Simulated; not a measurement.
# B2Cl (quartet): PBE, r2SCAN, PBE0, B3LYP, wB97M-V, B2PLYP over vertical spin and charge gaps, cc-pVTZ, part 2 of 3

Gaussian basis; cc-pVTZ, all electrons in the functionals, frozen cores in the correlation of double hybrids and RPA. Earlier steps stand in the parts before.

### 13 PBE0, charge 0, doublet

Contents of in.yaml:

```yaml
crystal:
  periodic: [false, false, false]
  atoms:
    - {symbol: B, position_ang: [0.000000, 0.000000, -1.572000]}
    - {symbol: B, position_ang: [0.000000, 0.000000, -0.055600]}
    - {symbol: Cl, position_ang: [0.000000, 0.000000, 1.627600]}
basis:
  gaussian: {orbitals: cc-pVTZ}
magnetization: {spin_polarized: true, initial_magnetization: 1}
hamiltonian: {xc: {name: PBE0}}
output: {orbitals: {seedname: orbitals}}
```

Started as:

```
dft run in.yaml --threads 2 --pin off --events-out ev --progress --plain --max-ram 24576MiB --backend cuda --devices 0, --max-vram 18GiB
```

Log, shortened:

```text
Functional definition: PBE0
  name "PBE0"
  cite "Adamo & Barone, J. Chem. Phys. 110, 6158 (1999) doi:10.1063/1.478522"
  cite "Perdew, Burke & Ernzerhof, Phys. Rev. Lett. 77, 3865 (1996) doi:10.1103/PhysRevLett.77.3865"
  parent pbe
[...]
723 factors; their error is unknown
[...]
mean field -13865.27391360 eV, -509.5394181047 hartree, gradient 5.7e-6 eV, S^2 1.756507; 10 other end points of the search recorded, 0 dependent functions left out
reference -13865.27393727 eV, -509.5394189743 hartree; 14, 13 occupied and 80, 81 virtual orbitals, 723 factors
Total energy: -13865.27393727 eV, -509.5394189743 hartree
```

It took 3.5 s on 1 × H100 (card shared with other runs) with 2 threads of AMD EPYC 7R13, shared host; peak host memory 0.79 GiB.

From the report: ⟨S²⟩ of the determinant 1.757 (pure doublet: 0.75). The determinant is far from a pure spin state, so its energy mixes those of several spin states (harmless only where they are near-degenerate, as at dissociation).

From charge 0, quartet: +13.7 kcal/mol.

### 14 PBE0, charge 0, sextet

in.yaml: that of step 13 with these lines changed.

```diff
@@ -8,3 +8,3 @@
   gaussian: {orbitals: cc-pVTZ}
-magnetization: {spin_polarized: true, initial_magnetization: 1}
+magnetization: {spin_polarized: true, initial_magnetization: 5}
 hamiltonian: {xc: {name: PBE0}}
```

Launched as before.

Log, shortened:

```text
Functional definition: PBE0
  name "PBE0"
  cite "Adamo & Barone, J. Chem. Phys. 110, 6158 (1999) doi:10.1063/1.478522"
  cite "Perdew, Burke & Ernzerhof, Phys. Rev. Lett. 77, 3865 (1996) doi:10.1103/PhysRevLett.77.3865"
  parent pbe
[...]
723 factors; their error is unknown
[...]
mean field -13856.82757121 eV, -509.2290207468 hartree, gradient 5.0e-6 eV, S^2 8.760955; 12 other end points of the search recorded, 0 dependent functions left out
reference -13856.82759496 eV, -509.2290216198 hartree; 16, 11 occupied and 78, 83 virtual orbitals, 723 factors
Total energy: -13856.82759496 eV, -509.2290216198 hartree
```

Run time: 11 s. Hardware: 1 × H100 (card shared with other runs) with 2 threads of AMD EPYC 7R13, shared host; peak host memory 0.79 GiB.

From the report: ⟨S²⟩ of the determinant 8.761 (pure sextet: 8.75).

From charge 0, quartet: +208.5 kcal/mol.

### 15 PBE0, charge 1, triplet

in.yaml: that of step 14 with these lines changed.

```diff
@@ -8,3 +8,4 @@
   gaussian: {orbitals: cc-pVTZ}
-magnetization: {spin_polarized: true, initial_magnetization: 5}
+total_charge: 1
+magnetization: {spin_polarized: true, initial_magnetization: 2}
 hamiltonian: {xc: {name: PBE0}}
```

Launched as before.

Log, shortened:

```text
Functional definition: PBE0
  name "PBE0"
  cite "Adamo & Barone, J. Chem. Phys. 110, 6158 (1999) doi:10.1063/1.478522"
  cite "Perdew, Burke & Ernzerhof, Phys. Rev. Lett. 77, 3865 (1996) doi:10.1103/PhysRevLett.77.3865"
  parent pbe
[...]
723 factors; their error is unknown
[...]
mean field -13856.75487249 eV, -509.2263491181 hartree, gradient 1.4e-5 eV, S^2 2.003128; 4 other end points of the search recorded, 0 dependent functions left out
reference -13856.75489837 eV, -509.2263500691 hartree; 14, 12 occupied and 80, 82 virtual orbitals, 723 factors
Total energy: -13856.75489837 eV, -509.2263500691 hartree
```

Run time: 4.7 s. Hardware: 1 × H100 (card shared with other runs) with 2 threads of AMD EPYC 7R13, shared host; peak host memory 0.79 GiB.

From the report: ⟨S²⟩ of the determinant 2.003 (pure triplet: 2.00).

From charge 0, quartet: +210.2 kcal/mol.

### 16 PBE0, charge 1, quintet

in.yaml: that of step 15 with these lines changed.

```diff
@@ -9,3 +9,3 @@
 total_charge: 1
-magnetization: {spin_polarized: true, initial_magnetization: 2}
+magnetization: {spin_polarized: true, initial_magnetization: 4}
 hamiltonian: {xc: {name: PBE0}}
```

Same command.

Log, shortened:

```text
Functional definition: PBE0
  name "PBE0"
  cite "Adamo & Barone, J. Chem. Phys. 110, 6158 (1999) doi:10.1063/1.478522"
  cite "Perdew, Burke & Ernzerhof, Phys. Rev. Lett. 77, 3865 (1996) doi:10.1103/PhysRevLett.77.3865"
  parent pbe
[...]
723 factors; their error is unknown
[...]
mean field -13852.68603225 eV, -509.0768219972 hartree, gradient 8.4e-5 eV, S^2 6.008432; 1 other end points of the search recorded, 0 dependent functions left out
reference -13852.68605794 eV, -509.0768229415 hartree; 15, 11 occupied and 79, 83 virtual orbitals, 723 factors
Total energy: -13852.68605794 eV, -509.0768229415 hartree
```

It took 2.4 s on 1 × H100 (card shared with other runs) with 2 threads of AMD EPYC 7R13, shared host; peak host memory 0.78 GiB.

From the report: ⟨S²⟩ of the determinant 6.008 (pure quintet: 6.00).

From charge 0, quartet: +304.0 kcal/mol.

### 17 B3LYP, charge 0, quartet

in.yaml: that of step 16 with these lines changed.

```diff
@@ -8,5 +8,3 @@
   gaussian: {orbitals: cc-pVTZ}
-total_charge: 1
-magnetization: {spin_polarized: true, initial_magnetization: 4}
-hamiltonian: {xc: {name: PBE0}}
-output: {orbitals: {seedname: orbitals}}
+magnetization: {spin_polarized: true, initial_magnetization: 3}
+hamiltonian: {xc: {name: B3LYP}}
```

Launched as before.

Log, shortened:

```text
Functional definition: B3LYP
  name "B3LYP"
  cite "Stephens, Devlin, Chabalowski & Frisch, J. Phys. Chem. 98, 11623 (1994) doi:10.1021/j100096a001"
  cite "Becke, Phys. Rev. A 38, 3098 (1988) doi:10.1103/PhysRevA.38.3098"
  cite "Lee, Yang & Parr, Phys. Rev. B 37, 785 (1988) doi:10.1103/PhysRevB.37.785"
  cite "Vosko, Wilk & Nusair, Can. J. Phys. 58, 1200 (1980) doi:10.1139/p80-159"
[...]
712 factors; their error is unknown
[...]
mean field -13872.32302440 eV, -509.7984681484 hartree, gradient 1.9e-5 eV, S^2 3.751895; 0 other end points of the search recorded, 0 dependent functions left out
reference -13872.32322767 eV, -509.7984756185 hartree; 15, 12 occupied and 79, 82 virtual orbitals, 712 factors
Total energy: -13872.32322767 eV, -509.7984756185 hartree
```

It took 9.5 s on 1 × H100 (card shared with other runs) with 2 threads of AMD EPYC 7R13, shared host; peak host memory 0.78 GiB.

From the report: ⟨S²⟩ of the determinant 3.752 (pure quartet: 3.75).

### 18 B3LYP, charge 0, doublet

in.yaml: that of step 17 with these lines changed.

```diff
@@ -8,3 +8,3 @@
   gaussian: {orbitals: cc-pVTZ}
-magnetization: {spin_polarized: true, initial_magnetization: 3}
+magnetization: {spin_polarized: true, initial_magnetization: 1}
 hamiltonian: {xc: {name: B3LYP}}
```

The command is unchanged.

Log, shortened:

```text
Functional definition: B3LYP
  name "B3LYP"
  cite "Stephens, Devlin, Chabalowski & Frisch, J. Phys. Chem. 98, 11623 (1994) doi:10.1021/j100096a001"
  cite "Becke, Phys. Rev. A 38, 3098 (1988) doi:10.1103/PhysRevA.38.3098"
  cite "Lee, Yang & Parr, Phys. Rev. B 37, 785 (1988) doi:10.1103/PhysRevB.37.785"
  cite "Vosko, Wilk & Nusair, Can. J. Phys. 58, 1200 (1980) doi:10.1139/p80-159"
[...]
712 factors; their error is unknown
[...]
mean field -13871.85485312 eV, -509.7812631711 hartree, gradient 2.0e-6 eV, S^2 1.754779; 12 other end points of the search recorded, 0 dependent functions left out
reference -13871.85505150 eV, -509.7812704615 hartree; 14, 13 occupied and 80, 81 virtual orbitals, 712 factors
Total energy: -13871.85505150 eV, -509.7812704615 hartree
```

Wall time 5.5 s (1 × H100 (card shared with other runs) with 2 threads of AMD EPYC 7R13, shared host); peak host memory 0.79 GiB.

From the report: ⟨S²⟩ of the determinant 1.755 (pure doublet: 0.75). The determinant is far from a pure spin state, so its energy mixes those of several spin states (harmless only where they are near-degenerate, as at dissociation).

From charge 0, quartet: +10.8 kcal/mol.

### 19 B3LYP, charge 0, sextet

in.yaml: that of step 18 with these lines changed.

```diff
@@ -8,3 +8,3 @@
   gaussian: {orbitals: cc-pVTZ}
-magnetization: {spin_polarized: true, initial_magnetization: 1}
+magnetization: {spin_polarized: true, initial_magnetization: 5}
 hamiltonian: {xc: {name: B3LYP}}
```

The command is unchanged.

Log, shortened:

```text
Functional definition: B3LYP
  name "B3LYP"
  cite "Stephens, Devlin, Chabalowski & Frisch, J. Phys. Chem. 98, 11623 (1994) doi:10.1021/j100096a001"
  cite "Becke, Phys. Rev. A 38, 3098 (1988) doi:10.1103/PhysRevA.38.3098"
  cite "Lee, Yang & Parr, Phys. Rev. B 37, 785 (1988) doi:10.1103/PhysRevB.37.785"
  cite "Vosko, Wilk & Nusair, Can. J. Phys. 58, 1200 (1980) doi:10.1139/p80-159"
[...]
712 factors; their error is unknown
[...]
mean field -13863.09411227 eV, -509.4593118831 hartree, gradient 4.7e-6 eV, S^2 8.757715; 20 other end points of the search recorded, 0 dependent functions left out
reference -13863.09430367 eV, -509.4593189171 hartree; 16, 11 occupied and 78, 83 virtual orbitals, 712 factors
Total energy: -13863.09430367 eV, -509.4593189171 hartree
```

Run time: 10 s. Hardware: 1 × H100 (card shared with other runs) with 2 threads of AMD EPYC 7R13, shared host; peak host memory 0.79 GiB.

From the report: ⟨S²⟩ of the determinant 8.758 (pure sextet: 8.75).

From charge 0, quartet: +212.8 kcal/mol.

### 20 B3LYP, charge 1, triplet

in.yaml: that of step 19 with these lines changed.

```diff
@@ -8,3 +8,4 @@
   gaussian: {orbitals: cc-pVTZ}
-magnetization: {spin_polarized: true, initial_magnetization: 5}
+total_charge: 1
+magnetization: {spin_polarized: true, initial_magnetization: 2}
 hamiltonian: {xc: {name: B3LYP}}
```

The command is unchanged.

Log, shortened:

```text
Functional definition: B3LYP
  name "B3LYP"
  cite "Stephens, Devlin, Chabalowski & Frisch, J. Phys. Chem. 98, 11623 (1994) doi:10.1021/j100096a001"
  cite "Becke, Phys. Rev. A 38, 3098 (1988) doi:10.1103/PhysRevA.38.3098"
  cite "Lee, Yang & Parr, Phys. Rev. B 37, 785 (1988) doi:10.1103/PhysRevB.37.785"
  cite "Vosko, Wilk & Nusair, Can. J. Phys. 58, 1200 (1980) doi:10.1139/p80-159"
[...]
712 factors; their error is unknown
[...]
mean field -13863.36823106 eV, -509.4693855630 hartree, gradient 1.9e-5 eV, S^2 2.002259; 3 other end points of the search recorded, 0 dependent functions left out
reference -13863.36843357 eV, -509.4693930051 hartree; 14, 12 occupied and 80, 82 virtual orbitals, 712 factors
Total energy: -13863.36843357 eV, -509.4693930051 hartree
```

Run time: 4.1 s. Hardware: 1 × H100 (card shared with other runs) with 2 threads of AMD EPYC 7R13, shared host; peak host memory 0.79 GiB.

From the report: ⟨S²⟩ of the determinant 2.002 (pure triplet: 2.00).

From charge 0, quartet: +206.5 kcal/mol.

### 21 B3LYP, charge 1, quintet

in.yaml: that of step 20 with these lines changed.

```diff
@@ -9,3 +9,3 @@
 total_charge: 1
-magnetization: {spin_polarized: true, initial_magnetization: 2}
+magnetization: {spin_polarized: true, initial_magnetization: 4}
 hamiltonian: {xc: {name: B3LYP}}
```

Launched as before.

Log, shortened:

```text
Functional definition: B3LYP
  name "B3LYP"
  cite "Stephens, Devlin, Chabalowski & Frisch, J. Phys. Chem. 98, 11623 (1994) doi:10.1021/j100096a001"
  cite "Becke, Phys. Rev. A 38, 3098 (1988) doi:10.1103/PhysRevA.38.3098"
  cite "Lee, Yang & Parr, Phys. Rev. B 37, 785 (1988) doi:10.1103/PhysRevB.37.785"
  cite "Vosko, Wilk & Nusair, Can. J. Phys. 58, 1200 (1980) doi:10.1139/p80-159"
[...]
712 factors; their error is unknown
[...]
mean field -13859.09927275 eV, -509.3125042385 hartree, gradient 1.2e-5 eV, S^2 6.005985; 1 other end points of the search recorded, 0 dependent functions left out
reference -13859.09946506 eV, -509.3125113060 hartree; 15, 11 occupied and 79, 83 virtual orbitals, 712 factors
Total energy: -13859.09946506 eV, -509.3125113060 hartree
```

Run time: 6 s. Hardware: 1 × H100 (card shared with other runs) with 2 threads of AMD EPYC 7R13, shared host; peak host memory 0.78 GiB.

From the report: ⟨S²⟩ of the determinant 6.006 (pure quintet: 6.00).

From charge 0, quartet: +304.9 kcal/mol.

### 22 wB97M-V, charge 0, quartet

in.yaml: that of step 21 with these lines changed.

```diff
@@ -8,4 +8,4 @@
   gaussian: {orbitals: cc-pVTZ}
-total_charge: 1
-magnetization: {spin_polarized: true, initial_magnetization: 4}
-hamiltonian: {xc: {name: B3LYP}}
+magnetization: {spin_polarized: true, initial_magnetization: 3}
+hamiltonian: {xc: {name: wB97M-V}}
+output: {orbitals: {seedname: orbitals}}
```

Same command.

Log, shortened:

```text
Functional definition: wB97M-V
  name "wB97M-V"
  cite "Mardirossian & Head-Gordon, J. Chem. Phys. 144, 214110 (2016) doi:10.1063/1.4952647"
  cite "Becke, J. Chem. Phys. 107, 8554 (1997) doi:10.1063/1.475007"
  cite "Vydrov & Van Voorhis, J. Chem. Phys. 133, 244103 (2010) doi:10.1063/1.3521275"
  # Of w^i u^j: cxij and so on, Table III.
[...]
  gx(w, u) = 1 - cx + cx01*u + cx10*w
[...]
      + integral(e_c_pw_mod_opposite_spin*gos(b97_w_opposite, b97_u_opposite)) + vv10(b, c)
700 factors; their error is unknown
118 factors; integrals over basis functions are off by at most 8.4e-5 eV
[...]
mean field -13870.59111302 eV, -509.7348215791 hartree, gradient 2.5e-5 eV, S^2 3.751333; 0 other end points of the search recorded, 0 dependent functions left out
reference -13870.59114462 eV, -509.7348227406 hartree; 15, 12 occupied and 79, 82 virtual orbitals, 700 factors
Total energy: -13870.59114462 eV, -509.7348227406 hartree
```

Wall time 8 s (1 × H100 (card shared with other runs) with 2 threads of AMD EPYC 7R13, shared host); peak host memory 0.82 GiB.

From the report: ⟨S²⟩ of the determinant 3.751 (pure quartet: 3.75).

### 23 wB97M-V, charge 0, doublet

in.yaml: that of step 22 with these lines changed.

```diff
@@ -8,3 +8,3 @@
   gaussian: {orbitals: cc-pVTZ}
-magnetization: {spin_polarized: true, initial_magnetization: 3}
+magnetization: {spin_polarized: true, initial_magnetization: 1}
 hamiltonian: {xc: {name: wB97M-V}}
```

The command is unchanged.

Log, shortened:

```text
Functional definition: wB97M-V
  name "wB97M-V"
  cite "Mardirossian & Head-Gordon, J. Chem. Phys. 144, 214110 (2016) doi:10.1063/1.4952647"
  cite "Becke, J. Chem. Phys. 107, 8554 (1997) doi:10.1063/1.475007"
  cite "Vydrov & Van Voorhis, J. Chem. Phys. 133, 244103 (2010) doi:10.1063/1.3521275"
  # Of w^i u^j: cxij and so on, Table III.
[...]
  gx(w, u) = 1 - cx + cx01*u + cx10*w
[...]
      + integral(e_c_pw_mod_opposite_spin*gos(b97_w_opposite, b97_u_opposite)) + vv10(b, c)
700 factors; their error is unknown
118 factors; integrals over basis functions are off by at most 8.4e-5 eV
[...]
mean field -13869.80354527 eV, -509.7058789983 hartree, gradient 4.1e-6 eV, S^2 1.751958; 8 other end points of the search recorded, 0 dependent functions left out
reference -13869.80357685 eV, -509.7058801588 hartree; 14, 13 occupied and 80, 81 virtual orbitals, 700 factors
Total energy: -13869.80357685 eV, -509.7058801588 hartree
```

It took 6.5 s on 1 × H100 (card shared with other runs) with 2 threads of AMD EPYC 7R13, shared host; peak host memory 0.84 GiB.

From the report: ⟨S²⟩ of the determinant 1.752 (pure doublet: 0.75). The determinant is far from a pure spin state, so its energy mixes those of several spin states (harmless only where they are near-degenerate, as at dissociation).

From charge 0, quartet: +18.2 kcal/mol.

(Continued in part 3 of 3.)
